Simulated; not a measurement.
MoS2 in space group P6_3/mmc (No. 194; Mo on 2c, S on 4f), the unnamed program at the LDA level (PAW), all energies at zero smearing, with the estimated change up to a 700 eV cutoff added, with one set of potentials and settings (totals compare only within such a set). Cell of 6 atoms (2 Mo, 4 S): -13169.783 eV.

```
element             reference phase  E (eV/atom)
-------  --------------------------  -----------
Mo       Im-3m, 1 atoms in the cell   -4842.8590
S        Fddd, 32 atoms in the cell    -869.4931
```

Formation energy per atom, worked out: (-13169.783 − 2×(-4842.8590) − 4×(-869.4931))/6 = -1.015 eV/atom (-98 kJ per mol of atoms), at 0 K, without zero-point energy or fitted corrections.

Measured, for comparison: ΔH_f (eV/atom) -0.95 [room temperature; 298 K; sources disagree; as given in Amanda Wang, Ryan Kingsbury, Matthew McDermott et al., Scientific Reports (2021), doi:10.1038/s41598-021-94550-5] against -1.02. The calculation is for a static lattice.

The cell was relaxed with LDA under the symmetry of its start; phonons on a q-mesh show no instability. No spin polarisation was allowed. A crystal of weakly bound layers computed without a dispersion correction: the cell and the soft elastic constants depend strongly on that. The references are the lowest solids computed at this level, not always the standard phases.

Potentials: the later of the program's two PAW sets.
